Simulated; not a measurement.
**C2H2ClFS: one molecule under many settings**

How do the results and run time of C2H2ClFS respond when the settings are drawn wide?

Program: an electronic-structure code, Gaussian basis. Level of theory: the settings change from run to run. These are calculated values, not measurements.

## 1. The geometry

The geometry comes from an earlier relaxation with PBE0-D4 in a triple-zeta def2 set; it is a stationary point, not always the lowest conformer.

SMILES `FC(Cl)C=S`, 7 atoms, charge 0, spin multiplicity 1.

Atoms are counted from 1 here; the program's logs count them from 0.

Bond lengths: F1–C2 1.357 Å, C2–Cl3 1.779 Å, C2–C4 1.495 Å, C2–H6 1.089 Å, C4–S5 1.600 Å, C4–H7 1.092 Å. Angles: F1–C2–Cl3 109.1°, F1–C2–C4 109.9°, F1–C2–H6 109.7°, Cl3–C2–C4 107.5°, Cl3–C2–H6 107.8°, C4–C2–H6 112.8°, C2–C4–S5 123.6°, C2–C4–H7 113.5°, S5–C4–H7 122.9°.

## 2. rPW86-PBE/STO-3G

This run has rVV10 dispersion, high accuracy.

in.yaml

```yaml
crystal:
  periodic: [false, false, false]
  atoms:
    - {symbol: F, position_ang: [-1.299813, -0.803912, 0.757473]}
    - {symbol: C, position_ang: [-0.337775, -0.515076, -0.155565]}
    - {symbol: Cl, position_ang: [0.893643, -1.798965, -0.128031]}
    - {symbol: C, position_ang: [0.339648, 0.767085, 0.207802]}
    - {symbol: S, position_ang: [0.570173, 1.969290, -0.821989]}
    - {symbol: H, position_ang: [-0.772883, -0.493390, -1.153647]}
    - {symbol: H, position_ang: [0.668208, 0.806969, 1.248256]}
basis:
  gaussian: {orbitals: STO-3G}
hamiltonian: {xc: {name: rPW86-PBE}, dispersion: rvv10}
accuracy: high
output: {forces: true}
```

Launch:

```sh
> dft run in.yaml --threads 2 --pin off --events-out ev --progress --plain --max-ram 4352MiB
```

Output, cut to the lines that bear on the results:

```text
Functional definition: rPW86-PBE+rVV10
  name "rPW86-PBE+rVV10"
  cite "Murray, Lee & Langreth, J. Chem. Theory Comput. 5, 2754 (2009) doi:10.1021/ct900365q"
  cite "Perdew, Burke & Ernzerhof, Phys. Rev. Lett. 77, 3865 (1996) doi:10.1103/PhysRevLett.77.3865"
  cite "Vydrov & Van Voorhis, J. Chem. Phys. 133, 244103 (2010) doi:10.1063/1.3521275"
  cite "Sabatini, Gorni & de Gironcoli, Phys. Rev. B 87, 041108(R) (2013) doi:10.1103/PhysRevB.87.041108"
  parent "pbe"
[...]
701 factors; integrals over basis functions are off by at most 3.4e-8 eV
[...]
mean field -27879.19053150 eV, -1024.5413548385 hartree, gradient 1.6e-8 eV, S^2 0.000000; 0 other end points of the search recorded, 0 dependent functions left out
[...]
reference -27879.19053890 eV, -1024.5413551106 hartree; 28, 28 occupied and 7, 7 virtual orbitals, 701 factors
Total energy: -27879.19053890 eV, -1024.5413551106 hartree
Atom 0 at    -1.299813    -0.803912     0.757473 Å, force    -2.158852    -0.556422     1.801230 eV/Å
Atom 1 at    -0.337775    -0.515076    -0.155565 Å, force    -1.311951     0.952401     0.017250 eV/Å
Atom 2 at     0.893643    -1.798965    -0.128031 Å, force     2.705752    -2.761562    -0.217494 eV/Å
Atom 3 at     0.339648     0.767085     0.207802 Å, force     0.697661     1.226671     0.050444 eV/Å
Atom 4 at     0.570173     1.969290    -0.821989 Å, force     0.233214     1.260220    -0.960956 eV/Å
Atom 5 at    -0.772883    -0.493390    -1.153647 Å, force    -0.351821     0.087418    -1.628860 eV/Å
Atom 6 at     0.668208     0.806969     1.248256 Å, force     0.185997    -0.208727     0.938385 eV/Å
Dipole moment:    -0.225669     0.272161    -0.009781 e Å
```

It took 25 s on 2 threads of Arm Neoverse V1, shared host.

Largest force 3.872 eV/Å, dipole 1.70 D.

## 3. B97M-V/pcseg-2

Options: charge +1, multiplicity 2, restricted open-shell orbitals.

in.yaml: that of step 2 with these lines changed.

```diff
@@ -11,5 +11,6 @@
 basis:
-  gaussian: {orbitals: STO-3G}
-hamiltonian: {xc: {name: rPW86-PBE}, dispersion: rvv10}
-accuracy: high
+  gaussian: {orbitals: pcseg-2}
+total_charge: 1
+magnetization: {spin_polarized: false, initial_magnetization: 1}
+hamiltonian: {xc: {name: B97M-V}}
 output: {forces: true}
```

Launched as before.

Output, cut to the lines that bear on the results:

```text
Functional definition: B97M-V
  name "B97M-V"
  cite "Mardirossian & Head-Gordon, J. Chem. Phys. 142, 074111 (2015) doi:10.1063/1.4907719"
  cite "Becke, J. Chem. Phys. 107, 8554 (1997) doi:10.1063/1.475007"
  cite "Vydrov & Van Voorhis, J. Chem. Phys. 133, 244103 (2010) doi:10.1063/1.3521275"
  # Of w^i u^j: cxij and so on, Table III.
[...]
  gx(w, u) = cx00 + cx01*u + cx02*u^2 + (cx10 + cx11*u)*w
  gss(w, u) = css00 + css02*u^2 + css10*w + (css32*w^3 + css42*w^4)*u^2
  gos(w, u) = cos00 + cos01*u + cos03*u^3 + cos10*w + cos32*w^3*u^2
[...]
      + integral(e_c_pw_mod_opposite_spin*gos(b97_w_opposite, b97_u_opposite)) + vv10(b, c)
1099 factors; their error is unknown
[...]
mean field -28166.53821486 eV, -1035.1011874306 hartree, gradient 1.3e-5 eV, S^2 0.750000; 6 other end points of the search recorded, 0 dependent functions left out
[...]
reference -28166.53826934 eV, -1035.1011894328 hartree; 28, 27 occupied and 158, 159 virtual orbitals, 1099 factors
Total energy: -28166.53826934 eV, -1035.1011894328 hartree
Atom 0 at    -1.299813    -0.803912     0.757473 Å, force     0.648389     0.610147    -0.418696 eV/Å
Atom 1 at    -0.337775    -0.515076    -0.155565 Å, force    -1.004871    -1.576166    -0.364354 eV/Å
Atom 2 at     0.893643    -1.798965    -0.128031 Å, force    -0.114859     0.797883     0.032443 eV/Å
Atom 3 at     0.339648     0.767085     0.207802 Å, force     0.399905     0.162074     0.292826 eV/Å
Atom 4 at     0.570173     1.969290    -0.821989 Å, force     0.039981    -0.176188     0.326969 eV/Å
Atom 5 at    -0.772883    -0.493390    -1.153647 Å, force     0.039639    -0.023310     0.286678 eV/Å
Atom 6 at     0.668208     0.806969     1.248256 Å, force    -0.008184     0.205559    -0.155866 eV/Å
Dipole moment:     0.214745     1.003017    -0.249883 e Å
```

Wall time 54 s (2 threads of Arm Neoverse V1, shared host); peak memory 0.63 GiB.

Largest force 1.904 eV/Å.

## 4. wB97/def2-mTZVP

This run has coordinates scaled by 0.96.

in.yaml

```yaml
crystal:
  periodic: [false, false, false]
  atoms:
    - {symbol: F, position_ang: [-1.247820, -0.771756, 0.727175]}
    - {symbol: C, position_ang: [-0.324264, -0.494473, -0.149342]}
    - {symbol: Cl, position_ang: [0.857897, -1.727007, -0.122910]}
    - {symbol: C, position_ang: [0.326062, 0.736402, 0.199489]}
    - {symbol: S, position_ang: [0.547366, 1.890518, -0.789109]}
    - {symbol: H, position_ang: [-0.741968, -0.473654, -1.107501]}
    - {symbol: H, position_ang: [0.641479, 0.774690, 1.198326]}
basis:
  gaussian: {orbitals: def2-mTZVP}
hamiltonian: {xc: {name: wB97}}
output: {forces: true}
```

Same command.

Output, cut to the lines that bear on the results:

```text
Functional definition: wB97
  name "wB97"
  cite "Chai & Head-Gordon, J. Chem. Phys. 128, 084106 (2008) doi:10.1063/1.2834918"
  cite "Becke, J. Chem. Phys. 107, 8554 (1997) doi:10.1063/1.475007"
[...]
  # The coefficients of nought are those of the uniform gas.
[...]
      + integral(e_c_pw_opposite_spin*poly(b97_u_opposite, 1, cos1, cos2, cos3, cos4))
1054 factors; their error is unknown
319 factors; integrals over basis functions are off by at most 1.3e-5 eV
[...]
mean field -28181.01815707 eV, -1035.6333154921 hartree, gradient 6.9e-5 eV, S^2 0.000000; 0 other end points of the search recorded, 0 dependent functions left out
[...]
reference -28181.01814879 eV, -1035.6333151878 hartree; 28, 28 occupied and 79, 79 virtual orbitals, 1054 factors
Total energy: -28181.01814879 eV, -1035.6333151878 hartree
Atom 0 at    -1.247820    -0.771756     0.727175 Å, force    -2.716163    -0.706700     2.413155 eV/Å
Atom 1 at    -0.324264    -0.494473    -0.149342 Å, force     0.542144    -0.298277    -1.103953 eV/Å
Atom 2 at     0.857897    -1.727007    -0.122910 Å, force     1.702636    -1.828367    -0.065714 eV/Å
Atom 3 at     0.326062     0.736402     0.199489 Å, force     0.049064    -0.376146     1.146602 eV/Å
Atom 4 at     0.547366     1.890518    -0.789109 Å, force     0.631572     3.008720    -2.388893 eV/Å
Atom 5 at    -0.741968    -0.473654    -1.107501 Å, force    -0.737762     0.134694    -1.691806 eV/Å
Atom 6 at     0.641479     0.774690     1.198326 Å, force     0.528509     0.066076     1.690609 eV/Å
Dipole moment:    -0.033626     0.025857    -0.000774 e Å
```

Wall time 6 s (2 threads of Arm Neoverse V1, shared host).

Largest force 3.893 eV/Å, dipole 0.20 D.

## 5. wPBEh/cc-pVTZ

Options: atoms shaken by 0.03 Å.

in.yaml

```yaml
crystal:
  periodic: [false, false, false]
  atoms:
    - {symbol: F, position_ang: [-1.287981, -0.830207, 0.763954]}
    - {symbol: C, position_ang: [-0.318860, -0.507514, -0.210463]}
    - {symbol: Cl, position_ang: [0.888534, -1.782931, -0.155189]}
    - {symbol: C, position_ang: [0.352574, 0.751390, 0.190140]}
    - {symbol: S, position_ang: [0.559415, 1.967438, -0.790575]}
    - {symbol: H, position_ang: [-0.765290, -0.553818, -1.157691]}
    - {symbol: H, position_ang: [0.640695, 0.825855, 1.223808]}
basis:
  gaussian: {orbitals: cc-pVTZ}
hamiltonian: {xc: {name: wPBEh}}
output: {forces: true}
```

The command is unchanged.

Output, cut to the lines that bear on the results:

```text
Functional definition: wPBEh
  name "wPBEh"
  cite "Heyd, Scuseria & Ernzerhof, J. Chem. Phys. 118, 8207 (2003) doi:10.1063/1.1564060"
  cite "Krukau, Vydrov, Izmaylov & Scuseria, J. Chem. Phys. 125, 224106 (2006) doi:10.1063/1.2404663"
  cite "Heyd & Scuseria, J. Chem. Phys. 120, 7274 (2004) doi:10.1063/1.1668634"
  cite "Ernzerhof & Perdew, J. Chem. Phys. 109, 3313 (1998) doi:10.1063/1.476928"
  cite "Perdew, Burke & Ernzerhof, Phys. Rev. Lett. 77, 3865 (1996) doi:10.1103/PhysRevLett.77.3865"
  parent pbe
[...]
1195 factors; their error is unknown
85 factors; integrals over basis functions are off by at most 3.0e-7 eV
[...]
mean field -28171.58729322 eV, -1035.2867376382 hartree, gradient 3.9e-5 eV, S^2 0.000000; 0 other end points of the search recorded, 0 dependent functions left out
[...]
reference -28171.58732422 eV, -1035.2867387772 hartree; 28, 28 occupied and 158, 158 virtual orbitals, 1195 factors
Total energy: -28171.58732422 eV, -1035.2867387772 hartree
Atom 0 at    -1.287981    -0.830207     0.763954 Å, force     0.711526     0.479607    -0.989944 eV/Å
Atom 1 at    -0.318860    -0.507514    -0.210463 Å, force    -0.360057    -0.785995     2.686976 eV/Å
Atom 2 at     0.888534    -1.782931    -0.155189 Å, force     0.503736    -0.464674    -0.069551 eV/Å
Atom 3 at     0.352574     0.751390     0.190140 Å, force    -0.628752    -0.420514     0.198035 eV/Å
Atom 4 at     0.559415     1.967438    -0.790575 Å, force     0.281824     1.178876    -1.042199 eV/Å
Atom 5 at    -0.765290    -0.553818    -1.157691 Å, force    -0.648147     0.347785    -1.265272 eV/Å
Atom 6 at     0.640695     0.825855     1.223808 Å, force     0.139870    -0.335085     0.481955 eV/Å
Dipole moment:     0.007368     0.033902    -0.038729 e Å
```

It took 6 s on 2 threads of Arm Neoverse V1, shared host; peak memory 0.48 GiB.

Largest force 2.823 eV/Å, dipole 0.25 D.

[end of part 1 of 2]
